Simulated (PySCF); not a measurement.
**CAM-B3LYP/aug-cc-pVDZ run of B2H4Cl− (SMILES B[BH2-]Cl)**

Aim: the vertical ionisation energy of B2H4Cl− at CAM-B3LYP/aug-cc-pVDZ, from 2 runs. The job is set up through a Python script.

The calculation is run with PySCF 2.14.0.

2 further runs of the same task are left out: 2 set aside as unsound or not needed.

### Step 1. The molecule

The species is B2H4Cl− (7 atoms), meant as a singlet with charge -1. SMILES: `B[BH2-]Cl`. The shape is that of a GFN2-xTB optimisation.

Bond lengths: B1–B2 1.668 Å, B2–Cl3 1.942 Å, B1–H4 1.187 Å, B1–H5 1.193 Å, B2–H6 1.214 Å, B2–H7 1.214 Å. Angles: B1–B2–Cl3 113.1°, B1–B2–H6 113.6°, B1–B2–H7 113.5°, Cl3–B2–H6 103.6°, Cl3–B2–H7 103.7°, B2–B1–H4 127.5°, B2–B1–H5 119.9°, H6–B2–H7 108.4°, H4–B1–H5 112.6°.

### Step 2. A single-point energy at CAM-B3LYP/aug-cc-pVDZ

run.py

```python
from pyscf import gto, dft

mol = gto.M(
    atom='''
B     -0.832540    -0.102690    -0.575030
B      0.541540     0.210460     0.317780
Cl     1.136380    -1.313640     1.363130
H     -1.443690    -1.119080    -0.629330
H     -1.303990     0.752440    -1.259920
H      0.393860     1.085900     1.146030
H      1.508450     0.486610    -0.362670
''',
    max_memory=1860,
    verbose=4,
    basis='aug-cc-pvdz',
    charge=-1,
    spin=0,
)

myscf = dft.RKS(mol)
myscf.xc = 'cam-b3lyp'
myscf.conv_tol = 1e-10
myscf.grids.level = 4
myscf.kernel()
if not myscf.converged:
    myscf = myscf.newton().run(myscf.mo_coeff, myscf.mo_occ)

e_final = myscf.e_tot
print('E(%s) = %.9f' % ('CAM-B3LYP', e_final))
```

Launch:

```sh
$ OMP_NUM_THREADS=1 python run.py
```

Standard output:

```text
PySCF version 2.14.0

[INPUT] num. atoms = 7
[INPUT] num. electrons = 32
[INPUT] charge = -1
[INPUT] spin (= nelec alpha-beta = 2S) = 0
[INPUT] symmetry False subgroup None
[INPUT] Mole.unit = angstrom
[INPUT] Symbol           X                Y                Z      unit          X                Y                Z       unit  Magmom
[INPUT]  1 B     -0.832540000000  -0.102690000000  -0.575030000000 AA   -1.573272587745  -0.194055975732  -1.086649213409 Bohr   0.0
[INPUT]  2 B      0.541540000000   0.210460000000   0.317780000000 AA    1.023362285497   0.397711760176   0.600517167864 Bohr   0.0
[INPUT]  3 Cl     1.136380000000  -1.313640000000   1.363130000000 AA    2.147446973433  -2.482419826274   2.575942372178 Bohr   0.0
[INPUT]  4 H     -1.443690000000  -1.119080000000  -0.629330000000 AA   -2.728178708773  -2.114754711478  -1.189261341973 Bohr   0.0
[INPUT]  5 H     -1.303990000000   0.752440000000  -1.259920000000 AA   -2.464183969172   1.421905525168  -2.380903738862 Bohr   0.0
[INPUT]  6 H      0.393860000000   1.085900000000   1.146030000000 AA    0.744287531421   2.052053598665   2.165682830535 Bohr   0.0
[INPUT]  7 H      1.508450000000   0.486610000000  -0.362670000000 AA    2.850557372600   0.919559629475  -0.685346973596 Bohr   0.0

nuclear repulsion = 72.3627514334998
number of shells = 44
number of NR pGTOs = 164
number of NR cGTOs = 109
basis = aug-cc-pvdz
ecp = {}

******** <class 'pyscf.dft.rks.RKS'> ********
method = RKS
initial guess = minao
damping factor = 0
level_shift factor = 0
DIIS = <class 'pyscf.scf.diis.CDIIS'>
diis_start_cycle = 1
diis_space = 8
diis_damp = 0
SCF conv_tol = 1e-10
SCF conv_tol_grad = None
SCF max_cycles = 50
direct_scf = True
direct_scf_tol = 1e-13
XC library pyscf.dft.libxc version 7.0.0
    S. Lehtola, C. Steigemann, M. J.T. Oliveira, and M. A.L. Marques.,  SoftwareX 7, 1–5 (2018)
XC functionals = cam-b3lyp
    T. Yanai, D. P. Tew, and N. C. Handy.,  Chem. Phys. Lett. 393, 51 (2004)
radial grids:
    Treutler-Ahlrichs [JCP 102, 346 (1995); DOI:10.1063/1.469408] (M4) radial grids

becke partition: Becke, JCP 88, 2547 (1988); DOI:10.1063/1.454033
pruning grids: <function nwchem_prune>
grids dens level: 4
symmetrized grids: False
atomic radii adjust function: <function treutler_atomic_radii_adjust>
small_rho_cutoff = 0
Set gradient conv threshold to 1e-05
Initial guess from minao.
tot grids = 147736
init E= -512.192672970067
  HOMO = -0.30383959521295  LUMO = -0.0938043580178549  gap/eV = 5.71535
cycle= 1 E= -512.286686547776  delta_E= -0.094  |g|= 0.318  |ddm|= 6.48
  HOMO = -0.0463124021614942  LUMO = 0.124722945321587  gap/eV = 4.65411
cycle= 2 E= -512.313234449199  delta_E= -0.0265  |g|= 0.237  |ddm|= 1.55
  HOMO = -0.112682650835402  LUMO = 0.124628817468439  gap/eV = 6.45757
cycle= 3 E= -512.330032714074  delta_E= -0.0168  |g|= 0.0203  |ddm|= 0.68
  HOMO = -0.117286260593064  LUMO = 0.124632044111041  gap/eV = 6.58293
cycle= 4 E= -512.330189502222  delta_E= -0.000157  |g|= 0.0071  |ddm|= 0.198
  HOMO = -0.117539565767416  LUMO = 0.124551360949126  gap/eV = 6.58763
cycle= 5 E= -512.330207766215  delta_E= -1.83e-05  |g|= 0.00133  |ddm|= 0.0265
  HOMO = -0.117469114254809  LUMO = 0.124536862452813  gap/eV = 6.58532
cycle= 6 E= -512.330208444656  delta_E= -6.78e-07  |g|= 0.000566  |ddm|= 0.00755
  HOMO = -0.117481012852595  LUMO = 0.124534959042672  gap/eV = 6.58559
cycle= 7 E= -512.330208561105  delta_E= -1.16e-07  |g|= 9.42e-05  |ddm|= 0.00209
  HOMO = -0.117470379593745  LUMO = 0.124535684093131  gap/eV = 6.58532
cycle= 8 E= -512.33020856626  delta_E= -5.16e-09  |g|= 2.61e-05  |ddm|= 0.000711
  HOMO = -0.117473224106897  LUMO = 0.124535208867462  gap/eV = 6.58538
cycle= 9 E= -512.3302085666  delta_E= -3.39e-10  |g|= 5.83e-06  |ddm|= 0.000175
  HOMO = -0.117472747358521  LUMO = 0.124535457639578  gap/eV = 6.58538
cycle= 10 E= -512.330208566621  delta_E= -2.11e-11  |g|= 1.37e-06  |ddm|= 4.88e-05
  HOMO = -0.117472980521652  LUMO = 0.124535473879572  gap/eV = 6.58539
Extra cycle  E= -512.33020856662  delta_E= 7.96e-13  |g|= 6.94e-07  |ddm|= 1.81e-05
converged SCF energy = -512.33020856662
E(CAM-B3LYP) = -512.330208567
```

Wall time 17 s (1 thread of AMD EPYC 9R14 (Zen 4), shared host); peak memory 0.56 GiB.

### Step 3. Doublet neutral B2H4Cl

calc.py

```python
from pyscf import gto, dft

mol = gto.Mole()
mol.atom = '''
B     -1.573273    -0.194056    -1.086649
B      1.023362     0.397712     0.600517
Cl     2.147447    -2.482420     2.575942
H     -2.728179    -2.114755    -1.189261
H     -2.464184     1.421906    -2.380904
H      0.744288     2.052054     2.165683
H      2.850557     0.919560    -0.685347
'''
mol.basis = 'aug-cc-pvdz'
mol.verbose = 3
mol.spin = 1
mol.max_memory = 1860
mol.unit = 'bohr'
mol.build()

mf = dft.UKS(mol, xc='cam-b3lyp')
mf.conv_tol = 1e-10
mf.grids.level = 4
mf.kernel()
if not mf.converged:
    mf = mf.newton().run(mf.mo_coeff, mf.mo_occ)

energy = mf.e_tot
print('Final energy', energy)
```

Launch:

```sh
$ OMP_NUM_THREADS=1 python calc.py
```

Standard output:

```text
WARN: HOMO -0.303839604549899 >= LUMO -0.3038396045499

converged SCF energy = -512.179702136112  <S^2> = 0.75490896  2S+1 = 2.004903
Final energy -512.1797021361125
```

Wall time 31 s (1 thread of AMD EPYC 9R14 (Zen 4), shared host); peak memory 0.57 GiB.

### Step 4. Outcome

Level: CAM-B3LYP/aug-cc-pVDZ.

| quantity | value |
| --- | --- |
| singlet B2H4Cl−: total energy | -512.33021 Eh |
| singlet B2H4Cl−: HOMO energy | -3.20 eV |
| singlet B2H4Cl−: LUMO energy | 3.39 eV |
| singlet B2H4Cl−: HOMO–LUMO gap (to an unbound level, set by the basis) | 6.59 eV |
| doublet neutral B2H4Cl: total energy | -512.17970 Eh |
| doublet neutral B2H4Cl: dipole moment | 1.27 D |
| doublet neutral B2H4Cl: HOMO energy (highest over α and β) | -9.86 eV |
| doublet neutral B2H4Cl: LUMO energy (lowest over α and β) | -5.03 eV |
| doublet neutral B2H4Cl: ⟨S²⟩ | 0.755 |
| vertical detachment energy (to the doublet neutral) | 4.095 eV |

What this shows: Removing an electron at fixed nuclei costs 4.10 eV (94 kcal/mol). −ε(HOMO) before ionisation, 3.20 eV, is 0.90 eV below this ionisation energy. Mulliken charges (singlet B2H4Cl−) run from -2.12 on B1 to +0.95 on H4; in a basis this large or diffuse they mean little.
